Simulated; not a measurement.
# Water (H₂O): ionisation energy by level of theory

How much energy removes an electron from water (H₂O) at fixed geometry? The cation is run at each level and the neutral's energy taken from earlier runs.

The runs use an electronic-structure code, Gaussian basis; unrestricted cation, the program's frozen cores in correlated methods.

Plan: UKS PBE-D4/def2-TZVPP; UKS r2SCAN-D4/def2-TZVPP; UKS PBE0-D4/def2-TZVPP; UKS B3LYP-D4/def2-TZVPP; UKS wB97X-V/def2-TZVPP; UKS wB97M-V/def2-TZVPP; UKS B2PLYP/def2-TZVPP; UHF-CCSD(T)/def2-TZVPP; UHF-CCSD(T)/def2-QZVPP; extrapolation to the limit; then −ε(HOMO) from the neutral's earlier runs with LDA (SPW92), PBE-D4, revPBE-D4, BLYP-D4, r2SCAN-D4, B97M-V, PBE0-D4, B3LYP-D4, r2SCANh-D4, r2SCAN0-D4, HSE06-D4, BHLYP-D4, CAM-B3LYP-D4, LC-ωPBE, ωB97X-V, ωB97M-V.

## 1. The relaxed structure

All runs share one geometry, relaxed beforehand with PBE0-D4 in a triple-zeta def2 set.

3 atoms, charge 0, spin multiplicity 1.

Atoms are counted from 1 here; the program's logs count them from 0.

Bond lengths: O1–H2 0.960 Å, O1–H3 0.960 Å. Angles: H2–O1–H3 105.1°.

## 2. Cation, UKS PBE-D4/def2-TZVPP

Input file in.yaml:

```yaml
crystal:
  periodic: [false, false, false]
  atoms:
    - {symbol: O, position_ang: [-0.302695, 0.200222, -0.140570]}
    - {symbol: H, position_ang: [0.466546, 0.548425, 0.315304]}
    - {symbol: H, position_ang: [-0.163850, -0.748647, -0.174734]}
basis:
  gaussian: {orbitals: def2-TZVPP}
total_charge: 1
magnetization: {spin_polarized: true, initial_magnetization: 1}
hamiltonian: {xc: pbe, dispersion: d4}
```

The runs that follow: Cation, UKS r2SCAN-D4/def2-TZVPP; Cation, UKS PBE0-D4/def2-TZVPP; Cation, UKS B3LYP-D4/def2-TZVPP; Cation, UKS wB97X-V/def2-TZVPP; Cation, UKS wB97M-V/def2-TZVPP; Cation, UKS B2PLYP (frozen core)/def2-TZVPP; Cation, UHF-CCSD(T)/def2-TZVPP; Cation, UHF-CCSD(T)/def2-QZVPP.

Q: Predict the results of all the runs planned. Wanted: ionisation energy, CCSD(T)/CBS; nearest functional by difference; nearest −ε(HOMO); −ε(HOMO) of PBE; T1 of the cation.

The runs gave:

```
                        quantity                value
  ionisation energy, CCSD(T)/CBS             12.78 eV
nearest functional by difference  B3LYP-D4 (-0.05 eV)
                nearest −ε(HOMO)   LC-ωPBE (-0.86 eV)
                 −ε(HOMO) of PBE              6.99 eV
                T1 of the cation                0.007
```

Energy differences with functionals land within 0.28 eV of the reference. −ε(HOMO) of PBE misses by 5.8 eV, since self-interaction lifts the level. Among orbital estimates LC-ωPBE comes nearest. Hartree-Fock falls 1.84 eV short, as the neutral has more correlation energy than the cation.

**Sources of the measured values.**

The water molecule has been measured as vapour, isolated in solid neon, and enclosed singly in $\mathrm{C_{60}}$, where the cage alters its properties.

Infrared absorption of solid $\mathrm{H_2O@C_{60}}$ at 5 K puts the bending fundamental $\nu_2$ at $1569.2\ \mathrm{cm^{-1}}$ for ortho and $1571.0\ \mathrm{cm^{-1}}$ for para water, and the symmetric stretch $\nu_1$ at $3573.2$ and $3573.7\ \mathrm{cm^{-1}}$ respectively [2]. The antisymmetric stretch $\nu_3$, an average of two rovibrational lines, is $3659.6\ \mathrm{cm^{-1}}$ [2]. Combination bands lie at $5205.2$ ($\nu_2+\nu_3$), $6716.6$ ($2\nu_2+\nu_3$, 10 K) and $7065.8\ \mathrm{cm^{-1}}$ ($\nu_1+\nu_3$) [2]. The overtones $2\nu_2$, $3105.5\ \mathrm{cm^{-1}}$ at 10 K, and $2\nu_1$, $7027.0\ \mathrm{cm^{-1}}$, are estimates from para lines less their rotational energy [2]. Relative to free water, the cage lowers the bend and its overtone by 1.6% and the other frequencies by about 2.4% [2]. In solid neon at 6.5 K, a water band in the bending region appears at $1595.9\ \mathrm{cm^{-1}}$ [3]. Anharmonicity places the fundamentals of free water below its harmonic wavenumbers, by roughly $180\ \mathrm{cm^{-1}}$ for the stretches and $50\ \mathrm{cm^{-1}}$ for the bend, and the cage shift is additional.

The caged molecule also absorbs at $110\ \mathrm{cm^{-1}}$ through quantised motion of its centre of mass [2]. Fitted ground-state rotational constants, which absorb translation–rotation coupling, are $A=24.15\pm0.17$, $B=15.3\pm0.8$ and $C=8.48\pm0.07\ \mathrm{cm^{-1}}$ [2]. The dipole moment is $0.50\pm0.05$ D from infrared intensities, against $0.51\pm0.05$ D from earlier dielectric measurements [2]. Both are about a quarter of the free-molecule value, a reduction ascribed to the opposing dipole induced in the cage [2].

For $\mathrm{H_2{}^{17}O}$ vapour at 0.1–0.3 Pa, Lamb-dip spectroscopy gives $216698971.73\pm0.02$ MHz for the $1_{11}\leftarrow0_{00}$ line of the $(200)\leftarrow(000)$ overtone, with hyperfine structure removed [4]. This is a single rovibrational line, not the band origin. The $^{17}\mathrm{O}$ quadrupole coupling constants in the excited (200) state are $\chi_{aa}=-8.86\pm0.09$ and $\chi_{bb}=-1.86\pm0.14$ MHz, with $3\sigma$ uncertainties [4].

Electron impact gives an appearance energy of $12.6\pm0.5$ eV for $\mathrm{H_2O^+}$, measured on residual water from a copper carboxylate sample [5]. Emission from excited $\mathrm{H_2O^+}$ in high bending levels begins at $15.8\pm0.3$ eV, compared with an earlier $15.0\pm0.5$ eV [1]; these are not lowest ionisation energies.

Dissociation to $\mathrm{OH}(A\,^2\Sigma^+)$ has an emission threshold of $9.4\pm0.3$ eV, just above the thermochemical minimum, while an earlier measurement gave $9.0\pm0.3$ eV [1]. The two agree within their uncertainties. Balmer-$\alpha$ emission from the hydrogen fragment starts at $17.74\pm0.3$ eV, and emission from $\mathrm{OH^+}(A\,^3\Pi)$ at about $23.0\pm0.3$ eV [1]. The latter exceeds its thermochemical minimum by more than 1 eV, so it is better read as an onset of detectable emission than as a reaction energy.

Sources

[1] "Diagnostics of collisions between electrons and water molecules in near-ultraviolet and visible wavelengths" (2019, arXiv:1909.08878)
[2] "Infrared spectroscopy of endohedral water in C$_{60}$" (2021, arXiv:2102.06389)
[3] "Separate silicate and carbonaceous solids formed from mixed atomic and molecular species diffusing in neon ice" (2020, arXiv:2002.10728)
[4] "Hyperfine-Resolved Near-Infrared Spectra of H217O" (2021, doi:10.1021/acs.jpca.1c05681)
[5] "Electron interaction with copper(II) carboxylate compounds" (2018, doi:10.3762/bjnano.9.38)

From “Do water's electrons care about electrolytes?”, 2018, pmc:6346409, for a solution of H2O at 281 K: ionisation energy 13.5 eV (vertical).

Time and hardware: 27 of the runs behind this (inputs of 3 atoms) took 0.15 to 3.3 s of wall time each (median 0.3 s), on 2 threads (processor not recorded). For example: BLYP-D4/def2-TZVPP single point, 0.2 s; BHLYP-D4/def2-TZVPP single point, 0.25 s; PBE-D4/def2-TZVPP, 0.3 s; r2SCAN-D4/def2-TZVPP single point, 0.45 s; CCSD(T)/def2-TZVPP, 0.7 s; CCSD(T)/def2-QZVPP, 3.3 s. Each time covers all that its run computed. The program was a development build.
